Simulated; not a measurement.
## Computed properties of Ta

Ta:
```xyz
1
Lattice="-1.6595 1.6595 1.6595 1.6595 -1.6595 1.6595 1.6595 1.6595 -1.6595" Properties=species:S:1:pos:R:3 pbc="T T T"
Ta     0.0000     0.0000     0.0000
```

Space group Im-3m (No. 229), bcc (W type); conventional cell a = 3.319 Å, b = 3.319 Å, c = 3.319 Å, α = 90.00°, β = 90.00°, γ = 90.00°.

Method: PBE in a plane-wave PAW code. Structure relaxed to zero pressure with the same functional. Other levels are named where they apply.

### Cell and energy

```yaml
volume_per_atom: 18.28 Å³
density: 16.44 g/cm³
```

### Electronic structure

```yaml
electronic_character: metallic (no gap)
Density of states at the Fermi level: 1.3 states/eV per atom (mean over ±0.08 eV)
```

### Mechanics

```yaml
Bulk modulus (Birch–Murnaghan fit): 196 GPa
Pressure derivative B′: 4.0
Elastic constants (relaxed ions, GPa): C11 = 265, C12 = 160, C44 = 73.3
mechanical_stability: stable (all eigenvalues of C positive)
hill_bulk_and_shear_moduli: 195 and 64.2 GPa
Young's modulus: 173 GPa
Poisson's ratio: 0.35
debye_temperature_from_the_elastic_constants: 251 K
```

Measured values beside these (the calculation is for a static lattice, so differences also hold thermal and zero-point effects unless the basis says static lattice):

| quantity | measured | PBE | basis and source |
|---|---|---|---|
| a (Å) | 3.299 | 3.319 | static lattice; 0 K; static lattice: zero-point anharmonic expansion removed; as given in Daniel Mejia-Rodriguez, S. B. Trickey, Physical review. B. (2018), arXiv:1807.09216 |
| B₀ (GPa) | 198 | 196 | static lattice; 0 K; corrected for temperature and zero-point phonon effects; as given in H. Levämäki, M. P. J. Punkkinen, K. Kokko et al., Physical Review B (2014), arXiv:1402.3671 |
| C11 (GPa) | 266 | 265 | 0 K or low temperature; 0 K; extrapolated to 0 K; zero-point effects included; as given in Rui Wang, Xiaoxiao Ma, Linfeng Zhang et al., Physical Review Materials (2022), arXiv:2209.12322 |
| C12 (GPa) | 158 | 160 | 0 K or low temperature; 0 K; extrapolated to 0 K; zero-point effects included; as given in Rui Wang, Xiaoxiao Ma, Linfeng Zhang et al., Physical Review Materials (2022), arXiv:2209.12322 |
| C44 (GPa) | 87.4 | 73.3 | 0 K or low temperature; 0 K; extrapolated to 0 K; zero-point effects included; as given in Rui Wang, Xiaoxiao Ma, Linfeng Zhang et al., Physical Review Materials (2022), arXiv:2209.12322 |

Symmetry was held in the PBE relaxation. No spin polarisation was allowed. As this level gives no gap, shear constants depend on the k-mesh and smearing (Fermi–Dirac, 0.1 eV here). Scalar-relativistic: spin–orbit coupling is off unless named, which matters more the heavier the elements.

Potentials: the later of the program's two PAW sets.
